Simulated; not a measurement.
**AlBH4S: single points with varied inputs**

How do the results and run time of AlBH4S respond when the settings are drawn wide?

Computed with an electronic-structure code, Gaussian basis. Level: the settings change from run to run.

### 1 The geometry

The structure was relaxed beforehand with PBE0-D4 in a triple-zeta def2 set.

7 atoms, charge 0, spin multiplicity 1.

Atoms are counted from 1 here; the program's logs count them from 0.

Bond lengths: B1–S2 1.787 Å, B1–H4 1.194 Å, B1–H5 1.193 Å, S2–Al3 2.205 Å, Al3–H6 1.578 Å, Al3–H7 1.581 Å. Angles: S2–B1–H4 121.5°, S2–B1–H5 117.2°, H4–B1–H5 121.3°, B1–S2–Al3 99.5°, S2–Al3–H6 119.3°, S2–Al3–H7 116.4°, H6–Al3–H7 124.3°.

### 2 B3LYP5/def2-TZVPP

Set apart from the defaults: atoms shaken by 0.15 Å, a point charge of -1.00 e beside it, the search for lower states set to light.

The input, in.yaml:

```yaml
crystal:
  periodic: [false, false, false]
  atoms:
    - {symbol: B, position_ang: [-1.563185, 0.568584, -0.592831]}
    - {symbol: S, position_ang: [-0.084317, 1.364032, -0.247071]}
    - {symbol: Al, position_ang: [1.510003, -0.296288, 0.611940]}
    - {symbol: H, position_ang: [-1.279298, -0.799256, -0.070751]}
    - {symbol: H, position_ang: [-2.498805, 1.105682, -0.724789]}
    - {symbol: H, position_ang: [1.057217, -1.757092, 0.479086]}
    - {symbol: H, position_ang: [2.722280, 0.372064, 0.932490]}
basis:
  gaussian: {orbitals: def2-TZVPP, point_charges: [{charge: -1.00, position_ang: [6.875, 0.684, 0.573]}]}
hamiltonian: {xc: {name: B3LYP5}}
scf: {lower_state_search: light}
```

On the command line:

```sh
$ dft run in.yaml --threads 2 --pin off --events-out ev --progress --plain --max-ram 4352MiB
```

Standard output:

```text
Functional definition: B3LYP5
  name "B3LYP5"
  cite "Stephens, Devlin, Chabalowski & Frisch, J. Phys. Chem. 98, 11623 (1994) doi:10.1021/j100096a001"
  cite "Becke, Phys. Rev. A 38, 3098 (1988) doi:10.1103/PhysRevA.38.3098"
  cite "Lee, Yang & Parr, Phys. Rev. B 37, 785 (1988) doi:10.1103/PhysRevB.37.785"
  cite "Vosko, Wilk & Nusair, Can. J. Phys. 58, 1200 (1980) doi:10.1139/p80-159"
  parameter a0 = 0.2
  parameter ax = 0.72
  parameter ac = 0.81
  exchange = (1 - a0 - ax)*slater_x + ax*b88_x + a0*exact_x
  correlation = (1 - ac)*vwn5_c + ac*lyp_c
994 factors; their error is unknown
mean field evaluation 1: about -18168.0120 eV, gradient 3.2e1 eV
mean field evaluation 2: about -18165.7642 eV, gradient 4.1e1 eV
mean field evaluation 4: about -18171.2694 eV, gradient 1.5e0 eV
mean field evaluation 8: about -18171.2754 eV, gradient 4.6e-2 eV
mean field evaluation 16: about -18171.2847 eV, gradient 7.1e-5 eV
mean field -18171.28468680 eV, -667.7823953008 hartree, gradient 7.1e-5 eV, S^2 0.000000; 0 other end points of the search recorded, 0 dependent functions left out
reference -18171.28495469 eV, -667.7824051454 hartree; 19, 19 occupied and 152, 152 virtual orbitals, 994 factors
Total energy: -18171.28495469 eV, -667.7824051454 hartree
```

Run time: 2.2 s. Hardware: 2 threads of Arm Neoverse V1, shared host.

### 3 revPBE/aug-pcseg-2

This run has atoms shaken by 0.03 Å.

The input, in.yaml:

```yaml
crystal:
  periodic: [false, false, false]
  atoms:
    - {symbol: B, position_ang: [-1.421059, 0.263750, -0.521538]}
    - {symbol: S, position_ang: [-0.043099, 1.385827, -0.156247]}
    - {symbol: Al, position_ang: [1.421963, -0.189401, 0.499706]}
    - {symbol: H, position_ang: [-1.351677, -0.942890, -0.379147]}
    - {symbol: H, position_ang: [-2.407170, 0.809939, -0.872506]}
    - {symbol: H, position_ang: [1.020961, -1.735482, 0.475938]}
    - {symbol: H, position_ang: [2.837958, 0.380684, 0.941576]}
basis:
  gaussian: {orbitals: aug-pcseg-2}
hamiltonian: {xc: {name: revPBE}}
output: {forces: true}
```

Launched as before.

Standard output:

```text
Functional definition: revPBE
  name "revPBE"
  cite "Zhang & Yang, Phys. Rev. Lett. 80, 890 (1998) doi:10.1103/PhysRevLett.80.890"
  cite "Perdew, Burke & Ernzerhof, Phys. Rev. Lett. 77, 3865 (1996) doi:10.1103/PhysRevLett.77.3865"
  parameter kappa = 1.245
  parameter beta = 0.06672455060314922
  exchange = pbe_x(kappa = kappa, mu = beta*pi^2/3)
  correlation = pbe_c(beta = beta)
1082 factors; their error is unknown
mean field evaluation 1: about -18167.6489 eV, gradient 3.6e1 eV
mean field evaluation 2: about -18163.7737 eV, gradient 4.8e1 eV
mean field evaluation 4: about -18172.0717 eV, gradient 2.9e0 eV
mean field evaluation 8: about -18172.0594 eV, gradient 3.4e-1 eV
mean field evaluation 16: about -18172.0595 eV, gradient 4.5e-5 eV
mean field -18172.05953378 eV, -667.8108704020 hartree, gradient 4.5e-5 eV, S^2 0.000000; 0 other end points of the search recorded, 0 dependent functions left out
the calculation of the forces begins
reference -18172.05960784 eV, -667.8108731239 hartree; 19, 19 occupied and 219, 219 virtual orbitals, 1082 factors
Total energy: -18172.05960784 eV, -667.8108731239 hartree
Atom 0 at    -1.421059     0.263750    -0.521538 Å, force     0.404341    -0.147920     0.275390 eV/Å
Atom 1 at    -0.043099     1.385827    -0.156247 Å, force     0.036383    -0.525062     0.042502 eV/Å
Atom 2 at     1.421963    -0.189401     0.499706 Å, force    -0.087073     0.150341    -0.093343 eV/Å
Atom 3 at    -1.351677    -0.942890    -0.379147 Å, force     0.012234     0.382056    -0.077046 eV/Å
Atom 4 at    -2.407170     0.809939    -0.872506 Å, force    -0.455605     0.065045    -0.204175 eV/Å
Atom 5 at     1.020961    -1.735482     0.475938 Å, force     0.029721     0.123132     0.014918 eV/Å
Atom 6 at     2.837958     0.380684     0.941576 Å, force     0.059999    -0.047592     0.041754 eV/Å
Dipole moment:     0.133084    -0.146410     0.062756 e Å
```

Run time: 4.1 s. Hardware: 2 threads of Arm Neoverse V1, shared host.

Largest force 0.528 eV/Å, dipole 1.00 D.

### 4 B97/def2-SVP

Options: unrestricted orbitals, coordinates scaled by 0.96.

The input, in.yaml:

```yaml
crystal:
  periodic: [false, false, false]
  atoms:
    - {symbol: B, position_ang: [-1.367151, 0.254496, -0.492152]}
    - {symbol: S, position_ang: [-0.038262, 1.280385, -0.140119]}
    - {symbol: Al, position_ang: [1.373333, -0.175387, 0.467224]}
    - {symbol: H, position_ang: [-1.296285, -0.882357, -0.364771]}
    - {symbol: H, position_ang: [-2.329952, 0.753784, -0.860574]}
    - {symbol: H, position_ang: [0.977588, -1.637321, 0.468300]}
    - {symbol: H, position_ang: [2.739482, 0.341120, 0.878411]}
basis:
  gaussian: {orbitals: def2-SVP}
magnetization: {spin_polarized: true, initial_magnetization: 0}
hamiltonian: {xc: {name: B97}}
output: {forces: true}
```

Same command.

Standard output:

```text
Functional definition: B97
  name "B97"
  cite "Becke, J. Chem. Phys. 107, 8554 (1997) doi:10.1063/1.475007"
  parameter cx = 0.1943
  parameter cx0 = 0.8094
  parameter cx1 = 0.5073
  parameter cx2 = 0.7481
  parameter css0 = 0.1737
  parameter css1 = 2.3487
  parameter css2 = -2.4868
  parameter cos0 = 0.9454
  parameter cos1 = 0.7471
  parameter cos2 = -4.5961
  exchange = spin_sum(e_x_unif_s*poly(b97_u_x, cx0, cx1, cx2)) + cx*exact_x
  correlation = spin_sum(e_c_pw_same_spin*poly(b97_u_same, css0, css1, css2))
      + integral(e_c_pw_opposite_spin*poly(b97_u_opposite, cos0, cos1, cos2))
668 factors; integrals over basis functions are off by at most 1.0e-3 eV
mean field evaluation 1: about -18163.9150 eV, gradient 1.5e1 eV
mean field evaluation 2: about -18163.9926 eV, gradient 1.5e1 eV
mean field evaluation 4: about -18165.6880 eV, gradient 5.3e-1 eV
mean field evaluation 8: about -18165.7541 eV, gradient 5.6e-2 eV
mean field -18165.75415152 eV, -667.5791518781 hartree, gradient 3.0e-5 eV, S^2 0.000000; 0 other end points of the search recorded, 0 dependent functions left out
the calculation of the forces begins
reference -18165.75417587 eV, -667.5791527728 hartree; 19, 19 occupied and 51, 51 virtual orbitals, 668 factors
Total energy: -18165.75417587 eV, -667.5791527728 hartree
Atom 0 at    -1.367151     0.254496    -0.492152 Å, force    -0.669259    -0.459198    -0.182780 eV/Å
Atom 1 at    -0.038262     1.280385    -0.140119 Å, force     0.742307     2.640455     0.007486 eV/Å
Atom 2 at     1.373333    -0.175387     0.467224 Å, force     0.585077    -0.514696     0.243020 eV/Å
Atom 3 at    -1.296285    -0.882357    -0.364771 Å, force     0.018752    -1.637457     0.155886 eV/Å
Atom 4 at    -2.329952     0.753784    -0.860574 Å, force    -1.429993     0.672640    -0.541017 eV/Å
Atom 5 at     0.977588    -1.637321     0.468300 Å, force    -0.236354    -1.052659     0.017234 eV/Å
Atom 6 at     2.739482     0.341120     0.878411 Å, force     0.989471     0.350915     0.300171 eV/Å
Dipole moment:     0.127331    -0.119536     0.053752 e Å
```

Run time: 4.7 s. Hardware: 2 threads of Arm Neoverse V1, shared host.

Largest force 2.743 eV/Å, dipole 0.88 D, ⟨S²⟩ 0.000.

### 5 RPBE/aug-cc-pVTZ

Set apart from the defaults: D3(BJ) with three-body dispersion.

The input, in.yaml:

```yaml
crystal:
  periodic: [false, false, false]
  atoms:
    - {symbol: B, position_ang: [-1.424116, 0.265100, -0.512658]}
    - {symbol: S, position_ang: [-0.039856, 1.333734, -0.145957]}
    - {symbol: Al, position_ang: [1.430555, -0.182695, 0.486692]}
    - {symbol: H, position_ang: [-1.350297, -0.919122, -0.379970]}
    - {symbol: H, position_ang: [-2.427033, 0.785191, -0.896431]}
    - {symbol: H, position_ang: [1.018320, -1.705542, 0.487813]}
    - {symbol: H, position_ang: [2.853627, 0.355333, 0.915012]}
basis:
  gaussian: {orbitals: aug-cc-pVTZ}
hamiltonian: {xc: {name: RPBE}, dispersion: d3bjatm}
```

Launched as before.

Standard output:

```text
Functional definition: RPBE
  name "RPBE"
  cite "Hammer, Hansen & Nørskov, Phys. Rev. B 59, 7413 (1999) doi:10.1103/PhysRevB.59.7413"
  cite "Perdew, Burke & Ernzerhof, Phys. Rev. Lett. 77, 3865 (1996) doi:10.1103/PhysRevLett.77.3865"
  parameter kappa = 0.804
  parameter beta = 0.06672455060314922
  exchange = rpbe_x(kappa = kappa, mu = beta*pi^2/3)
  correlation = pbe_c(beta = beta)
1180 factors; their error is unknown
mean field evaluation 1: about -18169.5746 eV, gradient 3.6e1 eV
mean field evaluation 2: about -18165.6165 eV, gradient 4.8e1 eV
mean field evaluation 4: about -18174.0981 eV, gradient 2.8e0 eV
mean field evaluation 8: about -18174.0882 eV, gradient 3.4e-1 eV
mean field evaluation 16: about -18174.0884 eV, gradient 2.1e-5 eV
mean field -18174.08835709 eV, -667.8854282837 hartree, gradient 2.1e-5 eV, S^2 0.000000; 0 other end points of the search recorded, 0 dependent functions left out
reference -18174.08841738 eV, -667.8854304990 hartree; 19, 19 occupied and 219, 219 virtual orbitals, 1180 factors
Total energy: -18175.05278724 eV, -667.9208704377 hartree
```

It took 3.5 s on 2 threads of Arm Neoverse V1, shared host.

### 6 wPBEh/STO-3G

This run has charge +1, multiplicity 2, restricted open-shell orbitals.

in.yaml, as its differences from that of step 5:

```diff
@@ -11,3 +11,6 @@
 basis:
-  gaussian: {orbitals: aug-cc-pVTZ}
-hamiltonian: {xc: {name: RPBE}, dispersion: d3bjatm}
+  gaussian: {orbitals: STO-3G}
+total_charge: 1
+magnetization: {spin_polarized: false, initial_magnetization: 1}
+hamiltonian: {xc: {name: wPBEh}}
+output: {forces: true}
```

Launched as before.

Standard output:

```text
Functional definition: wPBEh
  name "wPBEh"
  cite "Heyd, Scuseria & Ernzerhof, J. Chem. Phys. 118, 8207 (2003) doi:10.1063/1.1564060"
  cite "Krukau, Vydrov, Izmaylov & Scuseria, J. Chem. Phys. 125, 224106 (2006) doi:10.1063/1.2404663"
  cite "Heyd & Scuseria, J. Chem. Phys. 120, 7274 (2004) doi:10.1063/1.1668634"
  cite "Ernzerhof & Perdew, J. Chem. Phys. 109, 3313 (1998) doi:10.1063/1.476928"
  cite "Perdew, Burke & Ernzerhof, Phys. Rev. Lett. 77, 3865 (1996) doi:10.1103/PhysRevLett.77.3865"
  parent pbe
  parameter a = 0.25
  parameter omega = 0.11/bohr
  exchange = wpbe_x - a*pbe_x_sr(omega) + a*exact_x_sr(omega)
  correlation = pbe_c
310 factors; integrals over basis functions are off by at most 5.0e-5 eV
56 factors; integrals over basis functions are off by at most 2.7e-7 eV
mean field evaluation 1: about -17947.8594 eV, gradient 2.2e1 eV
mean field evaluation 2: about -17947.8254 eV, gradient 2.2e1 eV
mean field evaluation 4: about -17950.3827 eV, gradient 1.7e1 eV
mean field evaluation 8: about -17951.9225 eV, gradient 4.2e0 eV
mean field evaluation 16: about -17952.2900 eV, gradient 3.2e-3 eV
mean field evaluation 32: about -17948.7931 eV, gradient 1.7e1 eV
mean field evaluation 64: about -17924.6139 eV, gradient 2.7e1 eV
mean field -17952.28995438 eV, -659.7344873242 hartree, gradient 7.2e-8 eV, S^2 0.750000; 8 other end points of the search recorded, 0 dependent functions left out
the calculation of the forces begins
reference -17952.28997342 eV, -659.7344880241 hartree; 19, 18 occupied and 8, 9 virtual orbitals, 310 factors
Total energy: -17952.28997342 eV, -659.7344880241 hartree
Atom 0 at    -1.424116     0.265100    -0.512658 Å, force     0.192570     1.686429    -0.085994 eV/Å
Atom 1 at    -0.039856     1.333734    -0.145957 Å, force    -1.614882    -1.707603    -0.396314 eV/Å
Atom 2 at     1.430555    -0.182695     0.486692 Å, force     2.946554    -1.578332     1.144489 eV/Å
Atom 3 at    -1.350297    -0.919122    -0.379970 Å, force     0.108633     0.387993    -0.006903 eV/Å
Atom 4 at    -2.427033     0.785191    -0.896431 Å, force     0.192368    -0.347446     0.102960 eV/Å
Atom 5 at     1.018320    -1.705542     0.487813 Å, force    -0.216603     1.617496    -0.222587 eV/Å
Atom 6 at     2.853627     0.355333     0.915012 Å, force    -1.608639    -0.058537    -0.535651 eV/Å
Dipole moment:     0.122998    -0.125266     0.054059 e Å
```

Run time: 3.4 s. Hardware: 2 threads of Arm Neoverse V1, shared host.

Largest force 3.533 eV/Å.

(Continued in part 2 of 2.)
